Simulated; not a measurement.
**SiCN+ (triplet): one geometry, many settings**

Aim: run SiCN+ (triplet) at one geometry under a spread of methods and options, and see what each costs and gives.

Program: an electronic-structure code, Gaussian basis. Level of theory: the settings change from run to run. These are calculated values, not measurements.

15 further runs of the same task are left out: 4 that didn't finish, 11 set aside as unsound or not needed.

## 1. What is computed

The geometry is a PBE0/def2-TZVP stationary point (not a proven minimum) of the parent state, kept for this charge and spin.

3 atoms, charge 1, spin multiplicity 3.

Atoms are counted from 1 here; the program's logs count them from 0.

Bond lengths: N1–C2 1.163 Å, C2–Si3 1.842 Å. Angles: N1–C2–Si3 180.0°.

## 2. NEVPT4(SD)(6,4)/STO-3G

File in.yaml:

```yaml
crystal:
  periodic: [false, false, false]
  atoms:
    - {symbol: N, position_ang: [0.000000, 0.000000, -1.389100]}
    - {symbol: C, position_ang: [0.000000, 0.000000, -0.226600]}
    - {symbol: Si, position_ang: [0.000000, 0.000000, 1.615700]}
basis:
  gaussian: {orbitals: STO-3G}
total_charge: 1
magnetization: {spin_polarized: false, initial_magnetization: 2}
correlation: {method: fic_nevpt4_sd, electrons: all, active_space: {window: {electrons: 6, orbitals: 4}, states: [{multiplicity: 3, weights: [1, 0.5]}], root: 0}}
accuracy: high
```

Started as:

```sh
$ dft run in.yaml --threads 1 --pin off --events-out ev --progress --plain --max-ram 2393MiB
```

What it wrote, cut to the lines that bear on the results:

```text
Functional definition: HF
  name "HF"
  cite "Fock, Z. Phys. 61, 126 (1930) doi:10.1007/BF01340294"
  parent pbe
[...]
326 factors; integrals over basis functions are off by at most 1.2e-8 eV
[...]
mean field -10241.66364664 eV, -376.3741969652 hartree, gradient 7.3e-9 eV, S^2 2.000000; 9 other end points of the search recorded, 0 dependent functions left out
reference -10241.66364664 eV, -376.3741969652 hartree; 14, 12 occupied and 5, 7 virtual orbitals, 326 factors
state -10241.23945273 eV, -376.3586081263 hartree
state -10239.28757002 eV, -376.2868777597 hartree
state -10241.23945273 eV, -376.3586081263 hartree; corrected -10246.67098314 eV, -376.5582131873 hartree
state -10239.28757002 eV, -376.2868777597 hartree; corrected -10244.36870427 eV, -376.4736059993 hartree
state -10241.30583513 eV, -376.3610476346 hartree
state -10239.13482640 eV, -376.2812645355 hartree
state -10241.30583513 eV, -376.3610476346 hartree; corrected -10246.63920115 eV, -376.5570452207 hartree
state -10239.13482640 eV, -376.2812645355 hartree; corrected -10243.99000504 eV, -376.4596890596 hartree
state -10241.23945273 eV, -376.3586081263 hartree; corrected -10246.67098314 eV, -376.5582131873 hartree
state -10239.28757002 eV, -376.2868777597 hartree; corrected -10244.36870427 eV, -376.4736059993 hartree
[...]
Total energy: -10246.67098314 eV, -376.5582131873 hartree
```

Run time: 2.5 s. Hardware: 1 thread of Arm Neoverse V1, shared host.

From the report: 8 determinants; active occupations (of the averaged states) 2.00, 1.67, 1.33, 1.00.

## 3. CCSD(T) on ROHF/6-31G*

File in.yaml:

```yaml
crystal:
  periodic: [false, false, false]
  atoms:
    - {symbol: N, position_ang: [0.000000, 0.000000, -1.389100]}
    - {symbol: C, position_ang: [0.000000, 0.000000, -0.226600]}
    - {symbol: Si, position_ang: [0.000000, 0.000000, 1.615700]}
basis:
  gaussian: {orbitals: "6-31G*"}
total_charge: 1
magnetization: {spin_polarized: false, initial_magnetization: 2}
correlation: {method: ccsd_t, electrons: valence}
```

Launched as before.

What it wrote, cut to the lines that bear on the results:

```text
Functional definition: HF
  name "HF"
  cite "Fock, Z. Phys. 61, 126 (1930) doi:10.1007/BF01340294"
  parent pbe
[...]
447 factors; integrals over basis functions are off by at most 1.1e-3 eV
[...]
mean field -10361.58480195 eV, -380.7812181371 hartree, gradient 2.4e-6 eV, S^2 2.000000; 10 other end points of the search recorded, 0 dependent functions left out
[...]
determinant -10361.58480195 eV, -380.7812181371 hartree, with singles and doubles -10370.51683361 eV, -381.1094642463 hartree
determinant -10360.95528279 eV, -380.7580837347 hartree, with singles and doubles -10369.44685855 eV, -381.0701433882 hartree
determinant -10360.59070811 eV, -380.7446858624 hartree, with singles and doubles -10369.12409941 eV, -381.0582822085 hartree
determinant -10360.08771347 eV, -380.7262011505 hartree, with singles and doubles -10369.72725199 eV, -381.0804476572 hartree
7 core orbitals not correlated: weight in the atoms' cores, before any rotation towards them, 1.000 or more for the frozen orbitals, at most 0.000 for the correlated occupied ones
reference -10361.58480195 eV, -380.7812181371 hartree; 7, 5 occupied and 35, 37 virtual orbitals, 447 factors
second order -8.55614859 eV of doubles, -0.02931860 eV of singles
cycle   1  -8.93187017 eV  change    1.6e-4 eV  update   8.0e-3
[...]
cycle   9  -8.94794149 eV  change    8.1e-6 eV  update   1.2e-5
perturbative correction -0.49564216 eV, -0.0182145135 hartree
Total energy: -10371.02838560 eV, -381.1282634353 hartree
```

It took 8 s on 1 thread of Arm Neoverse V1, shared host.

From the report: correlation -9.4436 eV; T1 0.045; largest double amplitude 0.08.

## 4. BCCD on UHF/STO-3G

File in.yaml:

```yaml
crystal:
  periodic: [false, false, false]
  atoms:
    - {symbol: N, position_ang: [0.000000, 0.000000, -1.389100]}
    - {symbol: C, position_ang: [0.000000, 0.000000, -0.226600]}
    - {symbol: Si, position_ang: [0.000000, 0.000000, 1.615700]}
basis:
  gaussian: {orbitals: STO-3G}
total_charge: 1
magnetization: {spin_polarized: true, initial_magnetization: 2}
correlation: {method: bccd, electrons: valence}
```

The command is unchanged.

What it wrote, cut to the lines that bear on the results:

```text
Functional definition: HF
  name "HF"
  cite "Fock, Z. Phys. 61, 126 (1930) doi:10.1007/BF01340294"
  parent pbe
[...]
226 factors; integrals over basis functions are off by at most 3.9e-5 eV
[...]
mean field -10241.73772054 eV, -376.3769191307 hartree, gradient 3.3e-6 eV, S^2 2.139239; 14 other end points of the search recorded, 0 dependent functions left out
determinant -10241.73772054 eV, -376.3769191307 hartree, with singles and doubles -10246.66177205 eV, -376.5578746861 hartree
determinant -10241.01343824 eV, -376.3503022472 hartree, with singles and doubles -10246.25381357 eV, -376.5428824885 hartree
determinant -10240.95120663 eV, -376.3480152777 hartree, with singles and doubles -10246.48447383 eV, -376.5513590966 hartree
determinant -10240.39143468 eV, -376.3274440377 hartree, with singles and doubles -10244.35625980 eV, -376.4731486737 hartree
[...]
determinant -10241.73772054 eV, -376.3769191307 hartree, with singles and doubles -10246.67456834 eV, -376.5583449411 hartree
determinant -10241.01343824 eV, -376.3503022472 hartree, with singles and doubles -10246.52552899 eV, -376.5528678460 hartree
determinant -10240.95120663 eV, -376.3480152777 hartree, with singles and doubles -10246.58383636 eV, -376.5550106023 hartree
7 core orbitals not correlated: weight in the atoms' cores, before any rotation towards them, 1.000 or more for the frozen orbitals, at most 0.000 for the correlated occupied ones
reference -10241.73772054 eV, -376.3769191307 hartree; 7, 5 occupied and 5, 7 virtual orbitals, 226 factors
second order -4.09883240 eV of doubles, -0.00000000 eV of singles
cycle   1  -4.87437600 eV  change    6.2e-2 eV  update   4.0e-2
[...]
cycle  15  -4.88396631 eV  change   -6.7e-6 eV  update   3.3e-6
WARN: the results are in doubt because among natural orbitals full CI differs from the method by -0.164 eV
Total energy: -10246.62168685 eV, -376.5564015820 hartree
In doubt: among natural orbitals full CI differs from the method by -0.164 eV
```

Wall time 1.6 s (1 thread of Arm Neoverse V1, shared host).

From the report: ⟨S²⟩ of the determinant 2.139 (pure triplet: 2.00); correlation -4.8840 eV; largest double amplitude 0.11. Mind the lines of doubt at the end of the log.

## 5. CASSCF(8,6)/cc-pVDZ

File in.yaml:

```yaml
crystal:
  periodic: [false, false, false]
  atoms:
    - {symbol: N, position_ang: [0.000000, 0.000000, -1.389100]}
    - {symbol: C, position_ang: [0.000000, 0.000000, -0.226600]}
    - {symbol: Si, position_ang: [0.000000, 0.000000, 1.615700]}
basis:
  gaussian: {orbitals: cc-pVDZ}
total_charge: 1
magnetization: {spin_polarized: false, initial_magnetization: 2}
correlation: {active_space: {window: {electrons: 8, orbitals: 6}}}
```

Launched as before.

What it wrote, cut to the lines that bear on the results:

```text
Functional definition: HF
  name "HF"
  cite "Fock, Z. Phys. 61, 126 (1930) doi:10.1007/BF01340294"
  parent pbe
[...]
456 factors; integrals over basis functions are off by at most 8.5e-4 eV
[...]
mean field -10362.17309418 eV, -380.8028374780 hartree, gradient 1.4e-6 eV, S^2 2.000000; 11 other end points of the search recorded, 0 dependent functions left out
reference -10362.17309418 eV, -380.8028374780 hartree; 14, 12 occupied and 32, 34 virtual orbitals, 456 factors
state -10363.14353426 eV, -380.8385004930 hartree
[...]
Total energy: -10363.14353426 eV, -380.8385004930 hartree
```

Wall time 5.5 s (1 thread of Arm Neoverse V1, shared host).

From the report: 225 determinants; active occupations 2.00, 1.99, 1.93, 1.00, 1.00, 0.07.

## 6. CCSD/6-31G

Changes to in.yaml since step 5:

```diff
@@ -7,5 +7,7 @@
 basis:
-  gaussian: {orbitals: cc-pVDZ}
+  gaussian: {orbitals: 6-31G}
 total_charge: 1
 magnetization: {spin_polarized: false, initial_magnetization: 2}
-correlation: {active_space: {window: {electrons: 8, orbitals: 6}}}
+hamiltonian: {xc: {name: r2SCAN}}
+correlation: {method: ccsd, electrons: all}
+scf: {lower_state_search: full}
```

Same command.

What it wrote, cut to the lines that bear on the results:

```text
Functional definition: r2SCAN
  name "r2SCAN"
  cite "Furness, Kaplan, Ning, Perdew & Sun, J. Phys. Chem. Lett. 11, 8208 (2020) doi:10.1021/acs.jpclett.0c02405"
  cite "Furness, Kaplan, Ning, Perdew & Sun, J. Phys. Chem. Lett. 11, 9248 (2020) doi:10.1021/acs.jpclett.0c03077"
  parent r2scan
[...]
399 factors; integrals over basis functions are off by at most 1.9e-4 eV
[...]
mean field -10386.63191775 eV, -381.7016826653 hartree, gradient 1.5e-6 eV, S^2 2.000000; 14 other end points of the search recorded, 0 dependent functions left out
[...]
reference -10359.01120996 eV, -380.6866403759 hartree; 14, 12 occupied and 17, 19 virtual orbitals, 399 factors
second order -7.63408008 eV of doubles, -0.59234734 eV of singles
cycle   1  -6.58944036 eV  change     1.6e0 eV  update   1.9e-1
[...]
cycle  13  -7.42269693 eV  change    2.0e-5 eV  update   1.2e-5
Total energy: -10366.43390689 eV, -380.9594194568 hartree
```

It took 17 s on 1 thread of Arm Neoverse V1, shared host.

From the report: correlation -7.4227 eV; T1 0.021; largest double amplitude 0.09. The orbitals are Kohn-Sham ones, so correlation energy and T1 don't compare with those on Hartree-Fock orbitals.

## 7. MRCISD+Q(2,6)/6-31G

Changes to in.yaml since step 6:

```diff
@@ -10,4 +10,2 @@
 magnetization: {spin_polarized: false, initial_magnetization: 2}
-hamiltonian: {xc: {name: r2SCAN}}
-correlation: {method: ccsd, electrons: all}
-scf: {lower_state_search: full}
+correlation: {method: fic_mrcisd_q, electrons: valence, active_space: {window: {electrons: 2, orbitals: 6}, states: [{multiplicity: 3, weights: [1, 1, 0.5, 0.5]}], root: 3}}
```

The command is unchanged.

What it wrote, cut to the lines that bear on the results:

```text
Functional definition: HF
  name "HF"
  cite "Fock, Z. Phys. 61, 126 (1930) doi:10.1007/BF01340294"
  parent pbe
[...]
664 factors; integrals over basis functions are off by at most 5.9e-8 eV
[...]
mean field -10359.97987451 eV, -380.7222381418 hartree, gradient 2.9e-6 eV, S^2 2.000000; 10 other end points of the search recorded, 0 dependent functions left out
reference -10359.97987451 eV, -380.7222381418 hartree; 14, 12 occupied and 17, 19 virtual orbitals, 664 factors
state -10359.93040747 eV, -380.7204202614 hartree
state -10359.93040747 eV, -380.7204202614 hartree
state -10354.06835287 eV, -380.5049937283 hartree
state -10353.08760610 eV, -380.4689519494 hartree
contracted CI cycle   1: correlation 0.00000000 eV, 0.0000000000 hartree, residual 2.02e1 eV
contracted CI cycle   2: correlation -5.45116581 eV, -0.2003266487 hartree, residual 3.86e0 eV
[...]
contracted CI cycle  30: correlation -5.25937016 eV, -0.1932782884 hartree, residual 4.60e-3 eV
contracted CI cycle  31: correlation -5.25937022 eV, -0.1932782908 hartree, residual 2.29e-4 eV
contracted CI cycle  32: correlation -5.25937023 eV, -0.1932782909 hartree, residual 8.48e-5 eV
contracted CI cycle  33: correlation -5.25937023 eV, -0.1932782909 hartree, residual 3.74e-5 eV
contracted CI cycle  34: correlation -5.25937023 eV, -0.1932782909 hartree, residual 1.83e-5 eV
state -10353.86045478 eV, -380.4973536146 hartree; corrected -10360.09371109 eV, -380.7264215588 hartree
state -10359.93040747 eV, -380.7204202614 hartree; corrected -10366.42319027 eV, -380.9590256285 hartree
state -10359.93040747 eV, -380.7204202614 hartree; corrected -10366.42319027 eV, -380.9590256284 hartree
state -10354.06835287 eV, -380.5049937283 hartree; corrected -10362.44990244 eV, -380.8130099938 hartree
state -10353.08760610 eV, -380.4689519494 hartree; corrected -10360.89915162 eV, -380.7560209523 hartree
Total energy: -10360.89915162 eV, -380.7560209523 hartree
```

It took 10 s on 1 thread of Arm Neoverse V1, shared host.


## 8. CCSD(T) on ROHF/cc-pVDZ

File in.yaml:

```yaml
crystal:
  periodic: [false, false, false]
  atoms:
    - {symbol: N, position_ang: [0.000000, 0.000000, -1.389100]}
    - {symbol: C, position_ang: [0.000000, 0.000000, -0.226600]}
    - {symbol: Si, position_ang: [0.000000, 0.000000, 1.615700]}
basis:
  gaussian: {orbitals: cc-pVDZ}
total_charge: 1
magnetization: {spin_polarized: false, initial_magnetization: 2}
hamiltonian: {pseudopotentials: {relativity: scalar}}
correlation: {method: ccsd_t, electrons: all}
output: {forces: true}
```

Same command.

What it wrote, cut to the lines that bear on the results:

```text
Functional definition: HF
  name "HF"
  cite "Fock, Z. Phys. 61, 126 (1930) doi:10.1007/BF01340294"
  parent pbe
[...]
456 factors; integrals over basis functions are off by at most 8.5e-4 eV
[...]
mean field -10378.06415442 eV, -381.3868231702 hartree, gradient 1.4e-6 eV, S^2 2.000000; 11 other end points of the search recorded, 0 dependent functions left out
[...]
determinant -10378.06415442 eV, -381.3868231702 hartree, with singles and doubles -10387.23483888 eV, -381.7238396082 hartree
determinant -10377.50809419 eV, -381.3663883338 hartree, with singles and doubles -10386.22032401 eV, -381.6865568745 hartree
determinant -10377.13243252 eV, -381.3525830223 hartree, with singles and doubles -10385.89447942 eV, -381.6745823066 hartree
determinant -10376.60247098 eV, -381.3331072948 hartree, with singles and doubles -10386.48725354 eV, -381.6963663537 hartree
reference -10378.06415442 eV, -381.3868231702 hartree; 14, 12 occupied and 32, 34 virtual orbitals, 456 factors
second order -8.78347655 eV of doubles, -0.03157141 eV of singles
cycle   1  -9.17086313 eV  change   -1.8e-4 eV  update   8.3e-3
[...]
cycle  12  -9.18805179 eV  change   -4.9e-7 eV  update   8.7e-7
perturbative correction -0.50296171 eV, -0.0184835021 hartree
[...]
Total energy: -10387.75516792 eV, -381.7429613478 hartree
Relativity: scalar
Atom 0 at     0.000000     0.000000    -1.389100 Å, force    -0.000000     0.000000    -3.463228 eV/Å
Atom 1 at     0.000000     0.000000    -0.226600 Å, force    -0.000000    -0.000000     3.756688 eV/Å
Atom 2 at     0.000000     0.000000     1.615700 Å, force    -0.000000    -0.000000    -0.293460 eV/Å
Dipole moment:     0.000000    -0.000000     1.181896 e Å
```

Wall time 28 s (1 thread of Arm Neoverse V1, shared host).

From the report: correlation -9.6910 eV; T1 0.031; largest double amplitude 0.08.

## 9. CCSD(T) on ROHF/cc-pVDZ

Changes to in.yaml since step 8:

```diff
@@ -10,4 +10,4 @@
 magnetization: {spin_polarized: false, initial_magnetization: 2}
-hamiltonian: {pseudopotentials: {relativity: scalar}}
 correlation: {method: ccsd_t, electrons: all}
+accuracy: high
 output: {forces: true}
```

Launched as before.

What it wrote, cut to the lines that bear on the results:

```text
Functional definition: HF
  name "HF"
  cite "Fock, Z. Phys. 61, 126 (1930) doi:10.1007/BF01340294"
  parent pbe
[...]
909 factors; integrals over basis functions are off by at most 3.3e-9 eV
[...]
mean field -10362.17314836 eV, -380.8028394692 hartree, gradient 2.3e-8 eV, S^2 2.000000; 11 other end points of the search recorded, 0 dependent functions left out
[...]
determinant -10362.17314836 eV, -380.8028394692 hartree, with singles and doubles -10371.33756072 eV, -381.1396254113 hartree
determinant -10361.58529625 eV, -380.7812363023 hartree, with singles and doubles -10370.30020634 eV, -381.1015033411 hartree
determinant -10361.20887284 eV, -380.7674029973 hartree, with singles and doubles -10369.97398751 eV, -381.0895150200 hartree
determinant -10360.68772509 eV, -380.7482511708 hartree, with singles and doubles -10370.56517724 eV, -381.1112408422 hartree
reference -10362.17314836 eV, -380.8028394692 hartree; 14, 12 occupied and 32, 34 virtual orbitals, 909 factors
second order -8.77996568 eV of doubles, -0.03113711 eV of singles
cycle   1  -9.16459557 eV  change   -1.8e-4 eV  update   8.2e-3
[...]
cycle  25  -9.18123545 eV  change   -1.1e-9 eV  update  8.5e-10
perturbative correction -0.50109447 eV, -0.0184148821 hartree
[...]
Total energy: -10371.85547829 eV, -381.1586585309 hartree
Atom 0 at     0.000000     0.000000    -1.389100 Å, force    -0.000000    -0.000000    -3.493918 eV/Å
Atom 1 at     0.000000     0.000000    -0.226600 Å, force     0.000000     0.000000     3.803490 eV/Å
Atom 2 at     0.000000     0.000000     1.615700 Å, force    -0.000000    -0.000000    -0.309572 eV/Å
Dipole moment:    -0.000000    -0.000000     1.188518 e Å
```

It took 55 s on 1 thread of Arm Neoverse V1, shared host; peak memory 0.36 GiB.

From the report: correlation -9.6823 eV; T1 0.031; largest double amplitude 0.08.

## 10. The runs in one table

 † marks a result that the program doubts.

| level | correlated | functions | energy (eV) | time |
| --- | --- | --- | --- | --- |
| NEVPT4(SD)(6,4)/STO-3G (lowest root of an average) | all | 19 | -10246.6710 | 2.5 s |
| CCSD(T) on ROHF/6-31G* | valence | 49 | -10371.0284 | 8 s |
| BCCD on UHF/STO-3G † | valence | 19 | -10246.6217 | 1.6 s |
| CASSCF(8,6)/cc-pVDZ |  | 46 | -10363.1435 | 5.5 s |
| CCSD/6-31G (on r2SCAN orbitals) | all | 31 | -10366.4339 | 17 s |
| MRCISD+Q(2,6)/6-31G (excited root 3 of an average) | valence | 31 | -10360.8992 | 10 s |
| CCSD(T) on ROHF/cc-pVDZ (relativity set) | all | 46 | -10387.7552 | 28 s |
| CCSD(T) on ROHF/cc-pVDZ | all | 46 | -10371.8555 | 55 s |

## 11. Results

| quantity | value |
| --- | --- |
| runs | 8 |
| quickest | BCCD on UHF/STO-3G †, 1.6 s |
| slowest | CCSD(T) on ROHF/cc-pVDZ, 55 s |

**Reading.** Total energies in different bases, with other cores or another treatment of relativity can't be set against each other. CCSD(T) on ROHF/cc-pVDZ took 35 times as long as BCCD on UHF/STO-3G †; the jobs differ in more than the method.
